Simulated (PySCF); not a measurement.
# SVWN5/aug-cc-pVDZ run of CH2ClF (chlorofluoromethane)

What is the vertical electron affinity of CH2ClF (chlorofluoromethane) at SVWN5/aug-cc-pVDZ? The job is set up through a Python script.

Program for the calculation: PySCF 2.14.0.

1 further run of the same task is left out (set aside as unsound or not needed).

**The experiment to reproduce.**

From NIST CCCBDB, for the gas: dipole moment 1.82 D.

The runs below are set against these values where they give the same quantity.

## 1. The system as given

The species is CH2ClF (5 atoms), meant as a singlet with charge 0. SMILES: `FCCl`. The shape is that of a PBE0-D4/def2-TZVP optimisation.

Bond lengths: F1–C2 1.355 Å, C2–Cl3 1.766 Å, C2–H4 1.089 Å, C2–H5 1.089 Å. Angles: F1–C2–Cl3 110.5°, F1–C2–H4 109.3°, F1–C2–H5 109.3°, Cl3–C2–H4 107.8°, Cl3–C2–H5 107.8°, H4–C2–H5 112.3°.

## 2. A single-point energy at SVWN5/aug-cc-pVDZ

calc.py

```python
from pyscf import gto, dft

molecule = gto.M(
    atom='''
F     -1.833885     1.059229     1.448475
C      0.157906     0.168790     0.109736
Cl    -0.799297    -2.329824    -1.886060
H      1.572498    -0.571831     1.408942
H      0.902760     1.673674    -1.081075
''',
    spin=0,
    verbose=4,
    max_memory=1860,
    unit='bohr',
    basis='aug-cc-pvdz',
)

calc0 = dft.RKS(molecule, xc='svwn')
calc0.grids.level = 5
calc0.conv_tol = 1e-10
calc0.kernel()
if not calc0.converged:
    calc0 = calc0.newton().run(calc0.mo_coeff, calc0.mo_occ)

etot = calc0.e_tot
print('Final energy', etot)
```

Run with:

```
$ OMP_NUM_THREADS=1 python calc.py
```

The program printed:

```text
PySCF version 2.14.0

[INPUT] num. atoms = 5
[INPUT] num. electrons = 34
[INPUT] charge = 0
[INPUT] spin (= nelec alpha-beta = 2S) = 0
[INPUT] symmetry False subgroup None
[INPUT] Mole.unit = bohr
[INPUT] Symbol           X                Y                Z      unit          X                Y                Z       unit  Magmom
[INPUT]  1 F     -0.970450149448   0.560519847946   0.766499960587 AA   -1.833885000000   1.059229000000   1.448475000000 Bohr   0.0
[INPUT]  2 C      0.083560256668   0.089319821431   0.058069790418 AA    0.157906000000   0.168790000000   0.109736000000 Bohr   0.0
[INPUT]  3 Cl    -0.422969757157  -1.232889766254  -0.998059970428 AA   -0.799297000000  -2.329824000000  -1.886060000000 Bohr   0.0
[INPUT]  4 H      0.832130105817  -0.302599933698   0.745579997908 AA    1.572498000000  -0.571831000000   1.408942000000 Bohr   0.0
[INPUT]  5 H      0.477720018930   0.885670139309  -0.572080253295 AA    0.902760000000   1.673674000000  -1.081075000000 Bohr   0.0

nuclear repulsion = 101.669893140203
number of shells = 34
number of NR pGTOs = 142
number of NR cGTOs = 91
basis = aug-cc-pvdz
ecp = {}

******** <class 'pyscf.dft.rks.RKS'> ********
method = RKS
initial guess = minao
damping factor = 0
level_shift factor = 0
DIIS = <class 'pyscf.scf.diis.CDIIS'>
diis_start_cycle = 1
diis_space = 8
diis_damp = 0
SCF conv_tol = 1e-10
SCF conv_tol_grad = None
SCF max_cycles = 50
direct_scf = True
direct_scf_tol = 1e-13
XC library pyscf.dft.libxc version 7.0.0
    S. Lehtola, C. Steigemann, M. J.T. Oliveira, and M. A.L. Marques.,  SoftwareX 7, 1–5 (2018)
XC functionals = svwn
    P. A. M. Dirac.,  Math. Proc. Cambridge Philos. Soc. 26, 376 (1930)
    F. Bloch.,  Z. Phys. 57, 545 (1929)
    S. H. Vosko, L. Wilk, and M. Nusair.,  Can. J. Phys. 58, 1200 (1980)
radial grids:
    Treutler-Ahlrichs [JCP 102, 346 (1995); DOI:10.1063/1.469408] (M4) radial grids

becke partition: Becke, JCP 88, 2547 (1988); DOI:10.1063/1.454033
pruning grids: <function nwchem_prune>
grids dens level: 5
symmetrized grids: False
atomic radii adjust function: <function treutler_atomic_radii_adjust>
small_rho_cutoff = 0
Set gradient conv threshold to 1e-05
Initial guess from minao.
tot grids = 176984
init E= -597.082226748265
  HOMO = -0.3149732703778  LUMO = -0.0434268471813928  gap/eV = 7.38915
cycle= 1 E= -596.852875984808  delta_E= 0.229  |g|= 0.362  |ddm|= 2.51
  HOMO = -0.24901632092717  LUMO = -0.0311388815791149  gap/eV = 5.92875
cycle= 2 E= -596.790339713067  delta_E= 0.0625  |g|= 0.719  |ddm|= 0.707
  HOMO = -0.266619721038533  LUMO = -0.0275370453517469  gap/eV = 6.50577
cycle= 3 E= -596.877005869402  delta_E= -0.0867  |g|= 0.0673  |ddm|= 0.433
  HOMO = -0.278859169211249  LUMO = -0.0340054248620705  gap/eV = 6.66281
cycle= 4 E= -596.877914826179  delta_E= -0.000909  |g|= 0.0254  |ddm|= 0.0787
  HOMO = -0.275962152918356  LUMO = -0.0329534494710968  gap/eV = 6.61260
cycle= 5 E= -596.878060222712  delta_E= -0.000145  |g|= 0.0094  |ddm|= 0.0279
  HOMO = -0.27592519952664  LUMO = -0.0324463600385805  gap/eV = 6.62540
cycle= 6 E= -596.878082708303  delta_E= -2.25e-05  |g|= 0.00226  |ddm|= 0.00918
  HOMO = -0.276144231770784  LUMO = -0.032605982865638  gap/eV = 6.62701
cycle= 7 E= -596.878083837237  delta_E= -1.13e-06  |g|= 0.000202  |ddm|= 0.00182
  HOMO = -0.276134243263541  LUMO = -0.0326064650343856  gap/eV = 6.62673
cycle= 8 E= -596.878083845557  delta_E= -8.32e-09  |g|= 6.9e-05  |ddm|= 0.000191
  HOMO = -0.276131835264144  LUMO = -0.032605646374452  gap/eV = 6.62669
cycle= 9 E= -596.878083846873  delta_E= -1.32e-09  |g|= 7.16e-06  |ddm|= 6.17e-05
  HOMO = -0.276131832540407  LUMO = -0.0326056241749555  gap/eV = 6.62669
cycle= 10 E= -596.878083846884  delta_E= -1.09e-11  |g|= 1.92e-06  |ddm|= 6.81e-06
  HOMO = -0.276132014709492  LUMO = -0.0326056623456434  gap/eV = 6.62669
Extra cycle  E= -596.878083846886  delta_E= -1.93e-12  |g|= 2.13e-06  |ddm|= 3.8e-06
converged SCF energy = -596.878083846886
Final energy -596.8780838468858
```

It took 8.4 s on 1 thread of Arm Neoverse V1, shared host; peak memory 0.3 GiB.

## 3. The doublet anion at the same level

job.py

```python
from pyscf import gto, dft

molecule = gto.M(
    atom=[
    ('F', (-0.970450, 0.560520, 0.766500)),
    ('C', (0.083560, 0.089320, 0.058070)),
    ('Cl', (-0.422970, -1.232890, -0.998060)),
    ('H', (0.832130, -0.302600, 0.745580)),
    ('H', (0.477720, 0.885670, -0.572080)),
],
    verbose=3,
    charge=-1,
    spin=1,
    basis='aug-cc-pvdz',
    max_memory=1860,
)

mf = dft.UKS(molecule, xc='svwn')
mf.grids.level = 5
mf.conv_tol = 1e-10
mf.kernel()
if not mf.converged:
    mf = mf.newton().run(mf.mo_coeff, mf.mo_occ)

e_final = mf.e_tot
print(f'total energy: {e_final:.8f} hartree')
```

Run with:

```
$ OMP_NUM_THREADS=1 python job.py
```

The program printed:

```text
converged SCF energy = -596.860887550309  <S^2> = 0.75010635  2S+1 = 2.0001063
total energy: -596.86088755 hartree
```

It took 17 s on 1 thread of Arm Neoverse V1, shared host; peak memory 0.31 GiB.

## 4. What came out

At SVWN5/aug-cc-pVDZ:

| quantity | value |
| --- | --- |
| singlet CH2ClF: total energy | -596.87808 Eh |
| singlet CH2ClF: dipole moment | 1.76 D |
| singlet CH2ClF: HOMO energy | -7.51 eV |
| singlet CH2ClF: LUMO energy | -0.89 eV |
| singlet CH2ClF: HOMO–LUMO gap | 6.63 eV |
| doublet anion: total energy | -596.86089 Eh |
| doublet anion: HOMO energy (highest over α and β) | 1.86 eV |
| doublet anion: LUMO energy (lowest over α and β) | 2.28 eV |
| doublet anion: ⟨S²⟩ | 0.750 |
| vertical electron affinity (to the doublet anion) | -0.468 eV |

The anion lies 0.47 eV (45.1 kJ/mol) above the neutral: the electron isn't bound at this level, and such a value depends on the basis. At SVWN5/aug-cc-pVDZ: The measured dipole moment is 1.82 D (NIST CCCBDB); the computed value is 0.06 D (3 %) too low. The HOMO (doublet anion) lies at positive energy, 1.86 eV, as semi-local functionals often give for anions; only total energies tell whether the electron is bound.
